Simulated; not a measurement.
# CH4Si (triplet): one geometry, many settings at a displaced geometry (v2)

What do other methods and options give for CH4Si (triplet) at this geometry, and how long do they take?

The runs use an electronic-structure code, Gaussian basis; the settings change from run to run.

17 further runs of the same task are left out: 4 that didn't finish, 13 set aside as unsound or not needed. Runs told in other sessions of the task aren't counted.

## Step 1: The geometry

The geometry is a PBE0/def2-TZVP stationary point (not a proven minimum) with its atoms shifted at random (size 0.100 Å).

6 atoms, charge 0, spin multiplicity 3.

Atoms are counted from 1 here; the program's logs count them from 0.

Bond lengths: Si1–C2 1.881 Å, Si1–H3 1.475 Å, C2–H4 1.179 Å, C2–H5 1.125 Å, C2–H6 0.928 Å. Angles: C2–Si1–H3 118.8°, Si1–C2–H4 106.3°, Si1–C2–H5 110.0°, Si1–C2–H6 123.5°, H4–C2–H5 95.0°, H4–C2–H6 111.9°, H5–C2–H6 106.4°.

## Step 2: BCCD on UHF/STO-3G

Input file in.yaml:

```yaml
crystal:
  periodic: [false, false, false]
  atoms:
    - {symbol: Si, position_ang: [0.048902, -0.082285, 0.646032]}
    - {symbol: C, position_ang: [-0.115972, 0.091677, -1.219591]}
    - {symbol: H, position_ang: [-0.039352, 1.128865, 1.483861]}
    - {symbol: H, position_ang: [0.043756, -0.986311, -1.668314]}
    - {symbol: H, position_ang: [0.831513, 0.518786, -1.651477]}
    - {symbol: H, position_ang: [-0.816587, 0.539049, -1.632512]}
basis:
  gaussian: {orbitals: STO-3G, point_charges: [{charge: 0.50, position_ang: [5.393, -0.023, -0.767]}]}
magnetization: {spin_polarized: true, initial_magnetization: 2}
correlation: {method: bccd, electrons: outside_noble_gas, diis_vectors: 2}
scf: {lower_state_search: full}
output: {forces: true}
```

Launch:

```console
$ dft run in.yaml --threads 1 --pin off --events-out ev --progress --plain --max-ram 2393MiB
```

Standard output (excerpt; [...] marks lines left out):

```text
Functional definition: HF
  name "HF"
  cite "Fock, Z. Phys. 61, 126 (1930) doi:10.1007/BF01340294"
  parent pbe
[...]
215 factors; integrals over basis functions are off by at most 3.2e-5 eV
[...]
mean field -8848.85311582 eV, -325.1893540381 hartree, gradient 1.2e-6 eV, S^2 2.002351; 2 other end points of the search recorded, 0 dependent functions left out
6 core orbitals not correlated: weight in the atoms' cores, before any rotation towards them, 1.000 or more for the frozen orbitals, at most 0.000 for the correlated occupied ones
reference -8848.85311582 eV, -325.1893540381 hartree; 7, 5 occupied and 5, 7 virtual orbitals, 215 factors
second order -2.01604459 eV of doubles, -0.00000000 eV of singles
cycle   1  -2.52544203 eV  change   -5.1e-1 eV  update   5.6e-2
[...]
cycle  11  -2.81236391 eV  change    1.2e-6 eV  update   3.3e-6
[...]
Total energy: -8851.66547973 eV, -325.2927065057 hartree
Atom 0 at     0.048902    -0.082285     0.646032 Å, force    -0.415888     0.330120     0.667191 eV/Å
Atom 1 at    -0.115972     0.091677    -1.219591 Å, force    11.387740    -7.732933     3.276630 eV/Å
Atom 2 at    -0.039352     1.128865     1.483861 Å, force     0.042386    -0.276308    -0.399880 eV/Å
Atom 3 at     0.043756    -0.986311    -1.668314 Å, force    -1.312804     1.791347     0.819389 eV/Å
Atom 4 at     0.831513     0.518786    -1.651477 Å, force    -0.418577     0.586946     0.428642 eV/Å
Atom 5 at    -0.816587     0.539049    -1.632512 Å, force    -9.284474     5.294829    -4.787036 eV/Å
Dipole moment:     0.024874    -0.159321     0.093796 e Å
```

Wall time 0.51 s (1 thread of AMD EPYC 7B13, shared host).

From the report: ⟨S²⟩ of the determinant 2.002 (pure triplet: 2.00); correlation -2.8124 eV; largest double amplitude 0.05.

## Step 3: BCCD(T) on UHF/STO-3G

in.yaml: that of step 2 with these lines changed.

```diff
@@ -10,6 +10,7 @@
 basis:
-  gaussian: {orbitals: STO-3G, point_charges: [{charge: 0.50, position_ang: [5.393, -0.023, -0.767]}]}
+  gaussian: {orbitals: STO-3G}
 magnetization: {spin_polarized: true, initial_magnetization: 2}
-correlation: {method: bccd, electrons: outside_noble_gas, diis_vectors: 2}
-scf: {lower_state_search: full}
+correlation: {method: bccd_t, electrons: all}
+accuracy: high
+scf: {omitted_lower_state_checks: [cluster_reference]}
 output: {forces: true}
```

The command is unchanged.

Standard output (excerpt; [...] marks lines left out):

```text
Functional definition: HF
  name "HF"
  cite "Fock, Z. Phys. 61, 126 (1930) doi:10.1007/BF01340294"
  parent pbe
[...]
310 factors; integrals over basis functions are off by at most 1.6e-8 eV
[...]
mean field -8848.86247908 eV, -325.1896981316 hartree, gradient 2.3e-8 eV, S^2 2.002370; 0 other end points of the search recorded, 0 dependent functions left out
reference -8848.86247908 eV, -325.1896981316 hartree; 13, 11 occupied and 5, 7 virtual orbitals, 310 factors
second order -2.09195998 eV of doubles, -0.00000000 eV of singles
cycle   1  -2.59683634 eV  change   -5.0e-1 eV  update   5.5e-2
[...]
cycle  19  -2.88220643 eV  change  -6.8e-10 eV  update   2.2e-9
perturbative correction -0.01729973 eV, -0.0006357533 hartree
[...]
Total energy: -8851.76198523 eV, -325.2962530176 hartree
Atom 0 at     0.048902    -0.082285     0.646032 Å, force    -0.355130     0.316986     0.626026 eV/Å
Atom 1 at    -0.115972     0.091677    -1.219591 Å, force    11.332708    -7.703289     3.273511 eV/Å
Atom 2 at    -0.039352     1.128865     1.483861 Å, force     0.021110    -0.260519    -0.387064 eV/Å
Atom 3 at     0.043756    -0.986311    -1.668314 Å, force    -1.298643     1.793804     0.822419 eV/Å
Atom 4 at     0.831513     0.518786    -1.651477 Å, force    -0.418629     0.566980     0.454184 eV/Å
Atom 5 at    -0.816587     0.539049    -1.632512 Å, force    -9.281416     5.286039    -4.789076 eV/Å
Dipole moment:     0.044196    -0.161460     0.087345 e Å
Checks for a lower state left out: cluster_reference
```

Run time: 1.7 s. Hardware: 1 thread of AMD EPYC 7B13, shared host.

From the report: ⟨S²⟩ of the determinant 2.002 (pure triplet: 2.00); correlation -2.8995 eV; largest double amplitude 0.05.

## Step 4: CCSDT(Q)/B on ROHF/6-31G

in.yaml: that of step 3 with these lines changed.

```diff
@@ -10,7 +10,5 @@
 basis:
-  gaussian: {orbitals: STO-3G}
-magnetization: {spin_polarized: true, initial_magnetization: 2}
-correlation: {method: bccd_t, electrons: all}
+  gaussian: {orbitals: 6-31G}
+magnetization: {spin_polarized: false, initial_magnetization: 2}
+correlation: {method: ccsdt_q_b, electrons: valence}
 accuracy: high
-scf: {omitted_lower_state_checks: [cluster_reference]}
-output: {forces: true}
```

Launched as before.

Standard output (excerpt; [...] marks lines left out):

```text
Functional definition: HF
  name "HF"
  cite "Fock, Z. Phys. 61, 126 (1930) doi:10.1007/BF01340294"
  parent pbe
[...]
732 factors; integrals over basis functions are off by at most 3.9e-9 eV
[...]
mean field -8951.49228611 eV, -328.9612739752 hartree, gradient 2.8e-8 eV, S^2 2.000000; 0 other end points of the search recorded, 0 dependent functions left out
6 core orbitals not correlated: weight in the atoms' cores, before any rotation towards them, 1.000 or more for the frozen orbitals, at most 0.000 for the correlated occupied ones
reference -8951.49228611 eV, -328.9612739752 hartree; 7, 5 occupied and 17, 19 virtual orbitals, 732 factors
second order -3.37733111 eV of doubles, -0.01847332 eV of singles
cycle   1  -3.86941291 eV  change   -4.7e-1 eV  update   6.2e-2
[...]
cycle  22  -4.20854042 eV  change   3.2e-10 eV  update   1.2e-9
perturbative correction -0.00418840 eV, -0.0001539208 hartree
Total energy: -8955.70501493 eV, -329.1160889038 hartree
```

It took 9.5 s on 1 thread of AMD EPYC 7B13, shared host; peak memory 0.25 GiB.

From the report: correlation -4.2127 eV; T1 0.012; largest double amplitude 0.04.

## Step 5: CCSD on ROHF/def2-SVP

in.yaml: that of step 4 with these lines changed.

```diff
@@ -10,5 +10,5 @@
 basis:
-  gaussian: {orbitals: 6-31G}
+  gaussian: {orbitals: def2-SVP, point_charges: [{charge: -1.00, position_ang: [5.520, -0.308, 0.458]}]}
 magnetization: {spin_polarized: false, initial_magnetization: 2}
-correlation: {method: ccsdt_q_b, electrons: valence}
+correlation: {method: ccsd, electrons: all}
 accuracy: high
```

Launched as before.

Standard output (excerpt; [...] marks lines left out):

```text
Functional definition: HF
  name "HF"
  cite "Fock, Z. Phys. 61, 126 (1930) doi:10.1007/BF01340294"
  parent pbe
[...]
1123 factors; integrals over basis functions are off by at most 3.7e-9 eV
[...]
mean field -8949.76569266 eV, -328.8978228363 hartree, gradient 2.7e-8 eV, S^2 2.000000; 0 other end points of the search recorded, 0 dependent functions left out
reference -8949.76569266 eV, -328.8978228363 hartree; 13, 11 occupied and 39, 41 virtual orbitals, 1123 factors
second order -6.13451912 eV of doubles, -0.02931300 eV of singles
cycle   1  -6.78430477 eV  change   -6.2e-1 eV  update   6.0e-2
[...]
cycle  21  -7.04624880 eV  change   -1.2e-9 eV  update   2.1e-9
Total energy: -8956.81194146 eV, -329.1567677035 hartree
```

Wall time 9 s (1 thread of AMD EPYC 7B13, shared host); peak memory 0.34 GiB.

From the report: correlation -7.0462 eV; T1 0.011; largest double amplitude 0.02.

## Step 6: MP2 on ROHF/cc-pVDZ

in.yaml: that of step 5 with these lines changed.

```diff
@@ -10,5 +10,4 @@
 basis:
-  gaussian: {orbitals: def2-SVP, point_charges: [{charge: -1.00, position_ang: [5.520, -0.308, 0.458]}]}
+  gaussian: {orbitals: cc-pVDZ}
 magnetization: {spin_polarized: false, initial_magnetization: 2}
-correlation: {method: ccsd, electrons: all}
-accuracy: high
+correlation: {method: mp2, electrons: outside_noble_gas}
```

The command is unchanged.

Standard output:

```text
Functional definition: HF
  name "HF"
  cite "Fock, Z. Phys. 61, 126 (1930) doi:10.1007/BF01340294"
  parent pbe
  exchange = exact_x
  correlation = 0
486 factors; integrals over basis functions are off by at most 1.3e-3 eV
mean field evaluation 1: about -8951.2420 eV, gradient 2.0e1 eV
mean field evaluation 2: about -8951.2829 eV, gradient 2.0e1 eV
mean field evaluation 4: about -8953.0189 eV, gradient 2.4e0 eV
mean field evaluation 8: about -8953.0636 eV, gradient 7.7e-2 eV
mean field -8953.06364765 eV, -329.0190204467 hartree, gradient 2.3e-6 eV, S^2 2.000000; 0 other end points of the search recorded, 0 dependent functions left out
mean field evaluation 16: about -8951.2680 eV, gradient 1.5e1 eV
6 core orbitals not correlated: weight in the atoms' cores, before any rotation towards them, 1.000 or more for the frozen orbitals, at most 0.000 for the correlated occupied ones
reference -8953.06364765 eV, -329.0190204467 hartree; 7, 5 occupied and 39, 41 virtual orbitals, 486 factors
second order -5.86062206 eV of doubles, -0.02926993 eV of singles
Total energy: -8958.95353964 eV, -329.2354699850 hartree
```

Run time: 0.51 s. Hardware: 1 thread of AMD EPYC 7B13, shared host.

## Step 7: MP2 on ROHF/STO-3G

in.yaml: that of step 6 with these lines changed.

```diff
@@ -10,4 +10,4 @@
 basis:
-  gaussian: {orbitals: cc-pVDZ}
+  gaussian: {orbitals: STO-3G}
 magnetization: {spin_polarized: false, initial_magnetization: 2}
-correlation: {method: mp2, electrons: outside_noble_gas}
+correlation: {method: mp2, electrons: valence}
```

The command is unchanged.

Standard output:

```text
Functional definition: HF
  name "HF"
  cite "Fock, Z. Phys. 61, 126 (1930) doi:10.1007/BF01340294"
  parent pbe
  exchange = exact_x
  correlation = 0
215 factors; integrals over basis functions are off by at most 3.2e-5 eV
mean field evaluation 1: about -8848.0952 eV, gradient 7.9e0 eV
mean field evaluation 2: about -8848.1474 eV, gradient 7.9e0 eV
mean field evaluation 4: about -8848.8476 eV, gradient 5.6e-1 eV
mean field evaluation 8: about -8848.8494 eV, gradient 6.8e-5 eV
mean field -8848.84936623 eV, -325.1892162433 hartree, gradient 1.1e-6 eV, S^2 2.000000; 0 other end points of the search recorded, 0 dependent functions left out
mean field evaluation 16: about -8848.8616 eV, gradient 2.1e-1 eV
6 core orbitals not correlated: weight in the atoms' cores, before any rotation towards them, 1.000 or more for the frozen orbitals, at most 0.000 for the correlated occupied ones
reference -8848.84936623 eV, -325.1892162433 hartree; 7, 5 occupied and 5, 7 virtual orbitals, 215 factors
second order -2.01432963 eV of doubles, -0.00500739 eV of singles
Total energy: -8850.86870324 eV, -325.2634255099 hartree
```

It took 0.15 s on 1 thread of AMD EPYC 7B13, shared host.

## Step 8: CCSD(T) on UHF/cc-pVDZ

in.yaml: that of step 7 with these lines changed.

```diff
@@ -10,4 +10,7 @@
 basis:
-  gaussian: {orbitals: STO-3G}
-magnetization: {spin_polarized: false, initial_magnetization: 2}
-correlation: {method: mp2, electrons: valence}
+  gaussian: {orbitals: cc-pVDZ}
+magnetization: {spin_polarized: true, initial_magnetization: 2}
+correlation: {method: ccsd_t, electrons: outside_noble_gas, diis_vectors: 2}
+accuracy: high
+scf: {omitted_lower_state_checks: [cluster_reference]}
+output: {forces: true}
```

Same command.

Standard output (excerpt; [...] marks lines left out):

```text
Functional definition: HF
  name "HF"
  cite "Fock, Z. Phys. 61, 126 (1930) doi:10.1007/BF01340294"
  parent pbe
[...]
1184 factors; integrals over basis functions are off by at most 3.8e-9 eV
[...]
mean field -8953.10828132 eV, -329.0206607038 hartree, gradient 4.5e-8 eV, S^2 2.004892; 0 other end points of the search recorded, 0 dependent functions left out
6 core orbitals not correlated: weight in the atoms' cores, before any rotation towards them, 1.000 or more for the frozen orbitals, at most 0.000 for the correlated occupied ones
reference -8953.10828132 eV, -329.0206607038 hartree; 7, 5 occupied and 39, 41 virtual orbitals, 1184 factors
second order -5.84999048 eV of doubles, -0.00000000 eV of singles
cycle   1  -6.50267911 eV  change   -6.5e-1 eV  update   6.1e-2
[...]
cycle  27  -6.77132077 eV  change  -4.8e-10 eV  update   1.2e-9
perturbative correction -0.17839007 eV, -0.0065557140 hartree
[...]
Total energy: -8960.05799216 eV, -329.2760578663 hartree
Atom 0 at     0.048902    -0.082285     0.646032 Å, force    -0.236708    -0.142755     0.173128 eV/Å
Atom 1 at    -0.115972     0.091677    -1.219591 Å, force     9.390872    -6.501079     2.326223 eV/Å
Atom 2 at    -0.039352     1.128865     1.483861 Å, force     0.026957     0.302121     0.294045 eV/Å
Atom 3 at     0.043756    -0.986311    -1.668314 Å, force    -0.879569     1.482405     0.748677 eV/Å
Atom 4 at     0.831513     0.518786    -1.651477 Å, force    -0.275238     0.289489     0.489513 eV/Å
Atom 5 at    -0.816587     0.539049    -1.632512 Å, force    -8.026314     4.569819    -4.031586 eV/Å
Dipole moment:     0.022695    -0.010502    -0.177473 e Å
Checks for a lower state left out: cluster_reference
```

It took 15 s on 1 thread of AMD EPYC 7B13, shared host; peak memory 0.36 GiB.

From the report: ⟨S²⟩ of the determinant 2.005 (pure triplet: 2.00); correlation -6.9497 eV; T1 0.013; largest double amplitude 0.03.

## Step 9: CCSD(T) on UHF/cc-pVDZ

in.yaml: that of step 8 with these lines changed.

```diff
@@ -12,5 +12,4 @@
 magnetization: {spin_polarized: true, initial_magnetization: 2}
-correlation: {method: ccsd_t, electrons: outside_noble_gas, diis_vectors: 2}
+correlation: {method: ccsd_t, electrons: outside_noble_gas}
 accuracy: high
-scf: {omitted_lower_state_checks: [cluster_reference]}
 output: {forces: true}
```

The command is unchanged.

Standard output (excerpt; [...] marks lines left out):

```text
Functional definition: HF
  name "HF"
  cite "Fock, Z. Phys. 61, 126 (1930) doi:10.1007/BF01340294"
  parent pbe
[...]
1184 factors; integrals over basis functions are off by at most 3.8e-9 eV
[...]
mean field -8953.10828132 eV, -329.0206607038 hartree, gradient 4.5e-8 eV, S^2 2.004892; 0 other end points of the search recorded, 0 dependent functions left out
6 core orbitals not correlated: weight in the atoms' cores, before any rotation towards them, 1.000 or more for the frozen orbitals, at most 0.000 for the correlated occupied ones
reference -8953.10828132 eV, -329.0206607038 hartree; 7, 5 occupied and 39, 41 virtual orbitals, 1184 factors
second order -5.84999048 eV of doubles, -0.00000000 eV of singles
cycle   1  -6.50267911 eV  change   -6.5e-1 eV  update   6.1e-2
[...]
cycle  23  -6.77132077 eV  change  -2.9e-10 eV  update  9.2e-10
perturbative correction -0.17839007 eV, -0.0065557140 hartree
[...]
Total energy: -8960.05799216 eV, -329.2760578664 hartree
Atom 0 at     0.048902    -0.082285     0.646032 Å, force    -0.236708    -0.142755     0.173128 eV/Å
Atom 1 at    -0.115972     0.091677    -1.219591 Å, force     9.390872    -6.501079     2.326223 eV/Å
Atom 2 at    -0.039352     1.128865     1.483861 Å, force     0.026957     0.302121     0.294045 eV/Å
Atom 3 at     0.043756    -0.986311    -1.668314 Å, force    -0.879569     1.482405     0.748677 eV/Å
Atom 4 at     0.831513     0.518786    -1.651477 Å, force    -0.275238     0.289489     0.489513 eV/Å
Atom 5 at    -0.816587     0.539049    -1.632512 Å, force    -8.026314     4.569819    -4.031586 eV/Å
Dipole moment:     0.022695    -0.010502    -0.177473 e Å
```

Run time: 14 s. Hardware: 1 thread of AMD EPYC 7B13, shared host; peak memory 0.36 GiB.

From the report: ⟨S²⟩ of the determinant 2.005 (pure triplet: 2.00); correlation -6.9497 eV; T1 0.013; largest double amplitude 0.03.

## Step 10: MP2 on UHF/cc-pVDZ

in.yaml: that of step 9 with these lines changed.

```diff
@@ -12,4 +12,3 @@
 magnetization: {spin_polarized: true, initial_magnetization: 2}
-correlation: {method: ccsd_t, electrons: outside_noble_gas}
-accuracy: high
-output: {forces: true}
+correlation: {method: mp2, electrons: outside_noble_gas}
+scf: {lower_state_search: off}
```

The command is unchanged.

Standard output (excerpt; [...] marks lines left out):

```text
Functional definition: HF
  name "HF"
  cite "Fock, Z. Phys. 61, 126 (1930) doi:10.1007/BF01340294"
  parent pbe
[...]
486 factors; integrals over basis functions are off by at most 1.3e-3 eV
[...]
mean field -8953.10823016 eV, -329.0206588235 hartree, gradient 2.5e-6 eV, S^2 2.004892; 0 other end points of the search recorded, 0 dependent functions left out
6 core orbitals not correlated: weight in the atoms' cores, before any rotation towards them, 1.000 or more for the frozen orbitals, at most 0.000 for the correlated occupied ones
reference -8953.10823016 eV, -329.0206588235 hartree; 7, 5 occupied and 39, 41 virtual orbitals, 486 factors
second order -5.84996904 eV of doubles, -0.00000000 eV of singles
Total energy: -8958.95819920 eV, -329.2356412205 hartree
Checks for a lower state left out: stability, starts, cluster_reference, orbital_swaps, neighbouring_geometries, increment
```

Run time: 0.33 s. Hardware: 1 thread of AMD EPYC 7B13, shared host.

From the report: ⟨S²⟩ of the determinant 2.005 (pure triplet: 2.00).

## Step 11: The runs in one table

Where basis and cores are those of an earlier UCCSDT(Q)/cc-pVDZ run (-8960.0907 eV), and the records show the same count of frozen orbitals and kind of state, the miss against it is given; a blank cell means that this couldn't be shown.

| level | correlated | functions | energy (eV) | from UCCSDT(Q) (meV) | time |
| --- | --- | --- | --- | --- | --- |
| BCCD on UHF/STO-3G (beside a point charge) | outside noble gas | 18 | -8851.6655 |  | 0.51 s |
| BCCD(T) on UHF/STO-3G | all | 18 | -8851.7620 |  | 1.7 s |
| CCSDT(Q)/B on ROHF/6-31G | valence | 30 | -8955.7050 |  | 9.5 s |
| CCSD on ROHF/def2-SVP (beside a point charge) | all | 52 | -8956.8119 |  | 9 s |
| MP2 on ROHF/cc-pVDZ | outside noble gas | 52 | -8958.9535 | 1137.2 | 0.51 s |
| MP2 on ROHF/STO-3G | valence | 18 | -8850.8687 |  | 0.15 s |
| CCSD(T) on UHF/cc-pVDZ | outside noble gas | 52 | -8960.0580 | 32.7 | 15 s |
| CCSD(T) on UHF/cc-pVDZ | outside noble gas | 52 | -8960.0580 | 32.7 | 14 s |
| MP2 on UHF/cc-pVDZ | outside noble gas | 52 | -8958.9582 | 1132.5 | 0.33 s |

## Step 12: What came out

| quantity | value |
| --- | --- |
| runs | 9 |
| quickest | MP2 on ROHF/STO-3G, 0.15 s |
| slowest | CCSD(T) on UHF/cc-pVDZ, 15 s |

What this shows: Total energies in different bases, with other cores or another treatment of relativity can't be set against each other. CCSD(T) on UHF/cc-pVDZ took 97 times as long as MP2 on ROHF/STO-3G; the jobs differ in more than the method. Among the correlated runs with a miss given, it spans +33 to +1137 meV.
